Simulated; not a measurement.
# AlNH (doublet): correlated methods under varied settings at distance N2–H3 = 0.828 Å

What do other methods and options give for AlNH (doublet) at this geometry, and how long do they take?

Computed with an electronic-structure code, Gaussian basis. Level: the settings change from run to run.

18 further runs of the same task are left out: 1 for a mislabelled method, 1 for a known fault of the program, 15 that didn't finish, 1 set aside as unsound or not needed.

## 1. The geometry

The geometry derives from a PBE0/def2-TZVP stationary point (not a proven minimum). One bond is set to the value named and the two fragments are kept rigid.

3 atoms, charge 0, spin multiplicity 2.

Atoms are counted from 1 here; the program's logs count them from 0.

Bond lengths: Al1–N2 1.737 Å, N2–H3 0.828 Å. Angles: Al1–N2–H3 130.8°.

## 2. MP2 on ROHF/STO-3G

in.yaml reads:

```yaml
crystal:
  periodic: [false, false, false]
  atoms:
    - {symbol: Al, position_ang: [0.000000, 0.035852, 0.633310]}
    - {symbol: N, position_ang: [0.000000, -0.103485, -1.098520]}
    - {symbol: H, position_ang: [0.000000, 0.478347, -1.687634]}
basis:
  gaussian: {orbitals: STO-3G}
magnetization: {spin_polarized: false, initial_magnetization: 1}
correlation: {method: mp2, electrons: outside_noble_gas}
scf: {lower_state_search: full}
```

Command:

```bash
$ dft run in.yaml --threads 1 --pin off --events-out ev --progress --plain --max-ram 2393MiB
```

The log of the run:

```text
Functional definition: HF
  name "HF"
  cite "Fock, Z. Phys. 61, 126 (1930) doi:10.1007/BF01340294"
  parent pbe
  exchange = exact_x
  correlation = 0
170 factors; integrals over basis functions are off by at most 8.5e-5 eV
mean field evaluation 1: about -7971.3003 eV, gradient 3.0e1 eV
mean field evaluation 2: about -7971.3213 eV, gradient 3.0e1 eV
mean field evaluation 4: about -7976.7286 eV, gradient 5.6e0 eV
mean field evaluation 8: about -7977.6361 eV, gradient 1.7e0 eV
mean field evaluation 16: about -7977.6964 eV, gradient 2.6e-6 eV
mean field evaluation 32: about -7977.4611 eV, gradient 3.1e0 eV
mean field evaluation 64: about -7977.6964 eV, gradient 3.9e-6 eV
mean field evaluation 96: about -7977.6963 eV, gradient 2.9e-1 eV
mean field evaluation 128: about -7943.0914 eV, gradient 6.5e1 eV
mean field evaluation 160: about -7977.6864 eV, gradient 3.7e0 eV
mean field evaluation 192: about -7977.8696 eV, gradient 6.5e-5 eV
mean field -7977.86964297 eV, -293.1813017851 hartree, gradient 1.2e-6 eV, S^2 0.750000; 18 other end points of the search recorded, 0 dependent functions left out
mean field evaluation 224: about -7977.8143 eV, gradient 2.5e-1 eV
mean field evaluation 256: about -7973.9366 eV, gradient 2.6e-1 eV
mean field evaluation 288: about -7977.7343 eV, gradient 1.9e0 eV
6 core orbitals not correlated: weight in the atoms' cores, before any rotation towards them, 1.000 or more for the frozen orbitals, at most 0.000 for the correlated occupied ones
reference -7977.86964297 eV, -293.1813017851 hartree; 5, 4 occupied and 4, 5 virtual orbitals, 170 factors
second order -1.14804066 eV of doubles, -0.03051642 eV of singles
Total energy: -7979.04820005 eV, -293.2246129586 hartree
```

Wall time 0.55 s (1 thread of Arm Neoverse V1, shared host).

## 3. HF/6-31++G**

in.yaml: that of step 2 with these lines changed.

```diff
@@ -7,5 +7,6 @@
 basis:
-  gaussian: {orbitals: STO-3G}
+  gaussian: {orbitals: "6-31++G**"}
 magnetization: {spin_polarized: false, initial_magnetization: 1}
-correlation: {method: mp2, electrons: outside_noble_gas}
-scf: {lower_state_search: full}
+hamiltonian: {xc: hf}
+accuracy: high
+output: {orbitals: {seedname: orbitals}}
```

Launched as before.

The log of the run, shortened:

```text
Functional definition: HF
  name "HF"
  cite "Fock, Z. Phys. 61, 126 (1930) doi:10.1007/BF01340294"
  parent pbe
[...]
848 factors; integrals over basis functions are off by at most 3.8e-9 eV
[...]
mean field -8077.53832373 eV, -296.8440582451 hartree, gradient 1.9e-8 eV, S^2 0.750000; 3 other end points of the search recorded, 0 dependent functions left out
reference -8077.53832373 eV, -296.8440582451 hartree; 11, 10 occupied and 37, 38 virtual orbitals, 848 factors
Total energy: -8077.53832373 eV, -296.8440582451 hartree
```

It took 1.2 s on 1 thread of Arm Neoverse V1, shared host.

## 4. MP2 on UHF/6-31++G**

in.yaml: that of step 3 with these lines changed.

```diff
@@ -8,5 +8,6 @@
   gaussian: {orbitals: "6-31++G**"}
-magnetization: {spin_polarized: false, initial_magnetization: 1}
-hamiltonian: {xc: hf}
+magnetization: {spin_polarized: true, initial_magnetization: 1}
+hamiltonian: {pseudopotentials: {relativity: scalar}}
+correlation: {method: mp2, electrons: valence}
 accuracy: high
-output: {orbitals: {seedname: orbitals}}
+output: {forces: true}
```

The command is unchanged.

The log of the run, shortened:

```text
Functional definition: HF
  name "HF"
  cite "Fock, Z. Phys. 61, 126 (1930) doi:10.1007/BF01340294"
  parent pbe
[...]
848 factors; integrals over basis functions are off by at most 3.8e-9 eV
[...]
mean field -8089.19948897 eV, -297.2725981635 hartree, gradient 2.8e-8 eV, S^2 0.928925; 14 other end points of the search recorded, 0 dependent functions left out
6 core orbitals not correlated: weight in the atoms' cores, before any rotation towards them, 1.000 or more for the frozen orbitals, at most 0.000 for the correlated occupied ones
reference -8089.19948897 eV, -297.2725981635 hartree; 5, 4 occupied and 37, 38 virtual orbitals, 848 factors
second order -4.76604028 eV of doubles, -0.00000000 eV of singles
[...]
Total energy: -8093.96552925 eV, -297.4477469132 hartree
Relativity: scalar
Atom 0 at     0.000000     0.035852     0.633310 Å, force    -0.000000    -0.145118     1.943474 eV/Å
Atom 1 at     0.000000    -0.103485    -1.098520 Å, force     0.000000   -11.019590    10.258338 eV/Å
Atom 2 at     0.000000     0.478347    -1.687634 Å, force    -0.000000    11.164709   -12.201812 eV/Å
Dipole moment:     0.170405     0.153330    -0.040097 e Å
```

Run time: 3.7 s. Hardware: 1 thread of Arm Neoverse V1, shared host.

From the report: ⟨S²⟩ of the determinant 0.929 (pure doublet: 0.75).

## 5. The runs in one table

```csv
level,correlated,functions,energy (eV),time
MP2 on ROHF/STO-3G,outside noble gas,15,-7979.0482,0.55 s
HF/6-31++G**,,48,-8077.5383,1.2 s
MP2 on UHF/6-31++G** (relativity set),valence,48,-8093.9655,3.7 s
```

## 6. Summary of results

```
quantity                                         value
    runs                                             3
quickest                    MP2 on ROHF/STO-3G, 0.55 s
 slowest  MP2 on UHF/6-31++G** (relativity set), 3.7 s
```

Total energies in different bases, with other cores or another treatment of relativity can't be set against each other. MP2 on UHF/6-31++G** (relativity set) took 7 times as long as MP2 on ROHF/STO-3G; the jobs differ in more than the method.
